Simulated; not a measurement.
# NaB+ (doublet): one geometry, many settings at distance B1–Na2 = 7.718 Å, part 2 of 2

Gaussian basis; the settings change from run to run. The steps go on from the part before.

**5. CCSD on UHF/cc-pVTZ-DK**

in.yaml

```yaml
crystal:
  periodic: [false, false, false]
  atoms:
    - {symbol: B, position_ang: [0.000000, 0.000000, 0.000000]}
    - {symbol: Na, position_ang: [0.000000, 0.000000, 7.718000]}
basis:
  gaussian: {orbitals: cc-pVTZ-DK}
total_charge: 1
magnetization: {spin_polarized: true, initial_magnetization: 1}
correlation: {method: ccsd, electrons: outside_noble_gas}
```

Launch:

```console
$ dft run in.yaml --threads 1 --pin off --events-out ev --progress --plain --max-ram 2393MiB
```

Log:

```text
Functional definition: HF
  name "HF"
  cite "Fock, Z. Phys. 61, 126 (1930) doi:10.1007/BF01340294"
  parent pbe
  exchange = exact_x
  correlation = 0
377 factors; integrals over basis functions are off by at most 4.9e-4 eV
mean field evaluation 1: about -5072.5623 eV, gradient 5.7e0 eV
mean field evaluation 2: about -5072.5636 eV, gradient 5.7e0 eV
mean field evaluation 4: about -5072.8646 eV, gradient 3.8e-1 eV
mean field evaluation 8: about -5072.8670 eV, gradient 6.1e-4 eV
mean field evaluation 16: about -5072.8670 eV, gradient 3.8e-2 eV
mean field evaluation 32: about -5072.8667 eV, gradient 5.2e-2 eV
mean field evaluation 64: about -5072.8638 eV, gradient 8.0e-2 eV
mean field evaluation 96: about -5072.8332 eV, gradient 3.8e-2 eV
mean field evaluation 128: about -5072.8330 eV, gradient 3.3e-2 eV
mean field -5072.86704571 eV, -186.4244254170 hartree, gradient 5.0e-6 eV, S^2 0.760290; 9 other end points of the search recorded, 0 dependent functions left out
determinant -5072.86704571 eV, -186.4244254170 hartree, with singles and doubles -5074.68293024 eV, -186.4911579428 hartree
determinant -5072.83345370 eV, -186.4231909336 hartree, with singles and doubles -5074.64906168 eV, -186.4899132959 hartree
determinant -5069.82496375 eV, -186.3126309671 hartree, with no singles and doubles
determinant -5072.86704571 eV, -186.4244254170 hartree, with singles and doubles -5074.62599061 eV, -186.4890654500 hartree
determinant -5072.83345370 eV, -186.4231909336 hartree, with singles and doubles -5074.59293425 eV, -186.4878506510 hartree
determinant -5072.86704571 eV, -186.4244254170 hartree, with singles and doubles -5074.62635662 eV, -186.4890789006 hartree
determinant -5072.83345370 eV, -186.4231909336 hartree, with singles and doubles -5074.59420318 eV, -186.4878972835 hartree
6 core orbitals not correlated: weight in the atoms' cores, before any rotation towards them, 1.000 or more for the frozen orbitals, at most 0.000 for the correlated occupied ones
reference -5072.86704571 eV, -186.4244254170 hartree; 2, 1 occupied and 56, 57 virtual orbitals, 377 factors
second order -1.19878618 eV of doubles, -0.00000000 eV of singles
cycle   1  -1.75931120 eV  change   -2.9e-7 eV  update   1.8e-6
Total energy: -5074.62635691 eV, -186.4890789112 hartree
Relativity: scalar
```

It took 2.7 s on 1 thread of Arm Neoverse V1, shared host.

From the report: ⟨S²⟩ of the determinant 0.760 (pure doublet: 0.75); correlation -1.7593 eV; T1 0.014; largest double amplitude 0.11.

**6. MP2 on UHF/STO-3G**

in.yaml

```yaml
crystal:
  periodic: [false, false, false]
  atoms:
    - {symbol: B, position_ang: [0.000000, 0.000000, 0.000000]}
    - {symbol: Na, position_ang: [0.000000, 0.000000, 7.718000]}
basis:
  gaussian: {orbitals: STO-3G}
total_charge: 1
magnetization: {spin_polarized: true, initial_magnetization: 1}
correlation: {method: mp2, electrons: outside_noble_gas}
accuracy: high
scf: {lower_state_search: full}
output: {forces: true}
```

The command is unchanged.

Log:

```text
Functional definition: HF
  name "HF"
  cite "Fock, Z. Phys. 61, 126 (1930) doi:10.1007/BF01340294"
  parent pbe
  exchange = exact_x
  correlation = 0
189 factors; integrals over basis functions are off by at most 3.4e-8 eV
mean field evaluation 1: about -5005.0005 eV, gradient 5.3e0 eV
mean field evaluation 2: about -5005.0006 eV, gradient 5.3e0 eV
mean field evaluation 4: about -5005.1015 eV, gradient 1.1e-1 eV
mean field evaluation 8: about -5005.1021 eV, gradient 5.2e-5 eV
mean field evaluation 16: about -5005.0851 eV, gradient 5.0e-4 eV
mean field evaluation 32: about -5005.1005 eV, gradient 5.6e-2 eV
mean field evaluation 64: about -5004.8725 eV, gradient 7.8e0 eV
mean field evaluation 96: about -4999.1734 eV, gradient 5.4e-8 eV
mean field -5005.10209229 eV, -183.9341093116 hartree, gradient 2.7e-8 eV, S^2 0.750000; 11 other end points of the search recorded, 0 dependent functions left out
6 core orbitals not correlated: weight in the atoms' cores, before any rotation towards them, 1.000 or more for the frozen orbitals, at most 0.000 for the correlated occupied ones
reference -5005.10209229 eV, -183.9341093116 hartree; 2, 1 occupied and 6, 7 virtual orbitals, 189 factors
second order -0.50736406 eV of doubles, -0.00000000 eV of singles
the calculation of the forces begins
Total energy: -5005.60945635 eV, -183.9527545970 hartree
Atom 0 at     0.000000     0.000000     0.000000 Å, force    -0.000000     0.000000     0.005459 eV/Å
Atom 1 at     0.000000     0.000000     7.718000 Å, force     0.000000    -0.000000    -0.005459 eV/Å
Dipole moment:    -0.000000     0.000000     2.396496 e Å
```

Wall time 0.18 s (1 thread of Arm Neoverse V1, shared host).

From the report: ⟨S²⟩ of the determinant 0.750 (pure doublet: 0.75).

**7. CCSDT on ROHF/6-31G***

in.yaml

```yaml
crystal:
  periodic: [false, false, false]
  atoms:
    - {symbol: B, position_ang: [0.000000, 0.000000, 0.000000]}
    - {symbol: Na, position_ang: [0.000000, 0.000000, 7.718000]}
basis:
  gaussian: {orbitals: "6-31G*"}
total_charge: 1
magnetization: {spin_polarized: false, initial_magnetization: 1}
correlation: {method: ccsdt, electrons: valence, diis_vectors: 1}
```

The command is unchanged.

Log:

```text
Functional definition: HF
  name "HF"
  cite "Fock, Z. Phys. 61, 126 (1930) doi:10.1007/BF01340294"
  parent pbe
  exchange = exact_x
  correlation = 0
466 factors; integrals over basis functions are off by at most 7.0e-8 eV
mean field evaluation 1: about -5066.0655 eV, gradient 5.6e0 eV
mean field evaluation 2: about -5066.0672 eV, gradient 5.5e0 eV
mean field evaluation 4: about -5066.1411 eV, gradient 3.7e0 eV
mean field evaluation 8: about -5063.7806 eV, gradient 7.1e0 eV
mean field evaluation 16: about -5066.2090 eV, gradient 7.4e-7 eV
mean field evaluation 32: about -5066.2090 eV, gradient 2.9e-3 eV
mean field evaluation 64: about -5066.1991 eV, gradient 2.0e-1 eV
mean field evaluation 96: about -5066.1765 eV, gradient 8.0e-4 eV
mean field evaluation 128: about -5066.1240 eV, gradient 3.3e0 eV
mean field -5066.20897697 eV, -186.1797459037 hartree, gradient 5.3e-6 eV, S^2 0.750000; 8 other end points of the search recorded, 0 dependent functions left out
mean field evaluation 160: about -5066.0691 eV, gradient 5.3e0 eV
mean field evaluation 192: about -5066.2484 eV, gradient 2.5e-2 eV
determinant -5066.20897697 eV, -186.1797459037 hartree, with singles and doubles -5067.90095709 eV, -186.2419250265 hartree
determinant -5066.17648143 eV, -186.1785517148 hartree, with singles and doubles -5067.87127755 eV, -186.2408343234 hartree
determinant -5063.42904833 eV, -186.0775854107 hartree, with no singles and doubles
determinant -5066.20897697 eV, -186.1797459037 hartree, with singles and doubles -5067.86226440 eV, -186.2405030963 hartree
determinant -5066.17648143 eV, -186.1785517148 hartree, with singles and doubles -5067.83207979 eV, -186.2393938324 hartree
determinant -5066.20897697 eV, -186.1797459037 hartree, with singles and doubles -5067.86215162 eV, -186.2404989518 hartree
determinant -5066.17648143 eV, -186.1785517148 hartree, with singles and doubles -5067.83197755 eV, -186.2393900752 hartree
mean field evaluation 224: about -5066.2090 eV, gradient 1.2e-6 eV
2 core orbitals not correlated: weight in the atoms' cores, before any rotation towards them, 1.000 or more for the frozen orbitals, at most 0.000 for the correlated occupied ones
reference -5066.20897697 eV, -186.1797459037 hartree; 6, 5 occupied and 26, 27 virtual orbitals, 466 factors
second order -1.05633115 eV of doubles, -0.05001841 eV of singles
cycle   1  -1.42116224 eV  change   -3.1e-1 eV  update   6.0e-2
cycle   2  -1.66891493 eV  change   -2.5e-1 eV  update   3.1e-2
cycle   3  -1.68222441 eV  change   -1.3e-2 eV  update   5.7e-3
cycle   4  -1.68444628 eV  change   -2.2e-3 eV  update   1.9e-3
cycle   5  -1.68333592 eV  change    1.1e-3 eV  update   7.3e-4
cycle   6  -1.68343598 eV  change   -1.0e-4 eV  update   3.6e-4
cycle   7  -1.68335524 eV  change    8.1e-5 eV  update   2.0e-4
cycle   8  -1.68341550 eV  change   -6.0e-5 eV  update   1.4e-4
cycle   9  -1.68342203 eV  change   -6.5e-6 eV  update   1.1e-4
cycle  10  -1.68343807 eV  change   -1.6e-5 eV  update   7.5e-5
cycle  11  -1.68345316 eV  change   -1.5e-5 eV  update   5.2e-5
cycle  12  -1.68346129 eV  change   -8.1e-6 eV  update   4.0e-5
cycle  13  -1.68346557 eV  change   -4.3e-6 eV  update   3.2e-5
cycle  14  -1.68346934 eV  change   -3.8e-6 eV  update   2.2e-5
cycle  15  -1.68347238 eV  change   -3.0e-6 eV  update   1.6e-5
cycle  16  -1.68347384 eV  change   -1.5e-6 eV  update   1.3e-5
cycle  17  -1.68347477 eV  change   -9.3e-7 eV  update   9.8e-6
cycle  18  -1.68347559 eV  change   -8.2e-7 eV  update   6.8e-6
cycle  19  -1.68347621 eV  change   -6.2e-7 eV  update   5.1e-6
cycle  20  -1.68347650 eV  change   -2.9e-7 eV  update   4.3e-6
cycle  21  -1.68347677 eV  change   -2.7e-7 eV  update   3.2e-6
cycle  22  -1.68347698 eV  change   -2.1e-7 eV  update   2.2e-6
cycle  23  -1.68347711 eV  change   -1.3e-7 eV  update   2.0e-6
cycle  24  -1.68347720 eV  change   -8.8e-8 eV  update   2.0e-6
cycle  25  -1.68347731 eV  change   -1.1e-7 eV  update   1.4e-6
cycle  26  -1.68347737 eV  change   -5.7e-8 eV  update   1.1e-6
Total energy: -5067.89245433 eV, -186.2416125559 hartree
```

Run time: 8.5 s. Hardware: 1 thread of Arm Neoverse V1, shared host.

From the report: correlation -1.6835 eV; T1 0.009; largest double amplitude 0.13.

**8. HF/def2-mTZVP**

in.yaml

```yaml
crystal:
  periodic: [false, false, false]
  atoms:
    - {symbol: B, position_ang: [0.000000, 0.000000, 0.000000]}
    - {symbol: Na, position_ang: [0.000000, 0.000000, 7.718000]}
basis:
  gaussian: {orbitals: def2-mTZVP}
total_charge: 1
magnetization: {spin_polarized: false, initial_magnetization: 1}
hamiltonian: {xc: hf}
output: {orbitals: {seedname: orbitals}}
```

Same command.

Log:

```text
Functional definition: HF
  name "HF"
  cite "Fock, Z. Phys. 61, 126 (1930) doi:10.1007/BF01340294"
  parent pbe
  exchange = exact_x
  correlation = 0
333 factors; integrals over basis functions are off by at most 1.2e-4 eV
mean field evaluation 1: about -5066.5413 eV, gradient 6.3e0 eV
mean field evaluation 2: about -5066.5416 eV, gradient 6.3e0 eV
mean field evaluation 4: about -5066.6572 eV, gradient 3.9e0 eV
mean field evaluation 8: about -5063.3158 eV, gradient 8.7e0 eV
mean field evaluation 16: about -5066.7507 eV, gradient 7.0e-5 eV
mean field evaluation 32: about -5066.7339 eV, gradient 4.2e-2 eV
mean field evaluation 64: about -5066.7565 eV, gradient 3.0e-1 eV
mean field -5066.75070968 eV, -186.1996542136 hartree, gradient 9.0e-6 eV, S^2 0.750000; 3 other end points of the search recorded, 0 dependent functions left out
reference -5066.75070968 eV, -186.1996542136 hartree; 8, 7 occupied and 25, 26 virtual orbitals, 333 factors
Total energy: -5066.75070968 eV, -186.1996542136 hartree
```

It took 0.24 s on 1 thread of Arm Neoverse V1, shared host.

**9. All runs side by side**

```tsv
level	correlated	functions	energy (eV)	time
CCSD(T) on UHF/STO-3G	valence	14	-5007.2983	0.42 s
BCCD(T) on ROHF/def2-SVP	outside noble gas	29	-5066.0153	0.84 s
CCSDT(Q)/B on ROHF/def2-SVP	outside noble gas	29	-5066.0247	1.7 s
CCSD on UHF/cc-pVTZ-DK	outside noble gas	64	-5074.6264	2.7 s
MP2 on UHF/STO-3G	outside noble gas	14	-5005.6095	0.18 s
CCSDT on ROHF/6-31G*	valence	34	-5067.8925	8.5 s
HF/def2-mTZVP		33	-5066.7507	0.24 s
```

**10. What came out**

What follows sums up all 2 parts.

| quantity | value |
| --- | --- |
| runs | 7 |
| quickest | MP2 on UHF/STO-3G, 0.18 s |
| slowest | CCSDT on ROHF/6-31G*, 8.5 s |

What this shows: Total energies in different bases, with other cores or another treatment of relativity can't be set against each other. CCSDT on ROHF/6-31G* took 47 times as long as MP2 on UHF/STO-3G; the jobs differ in more than the method.
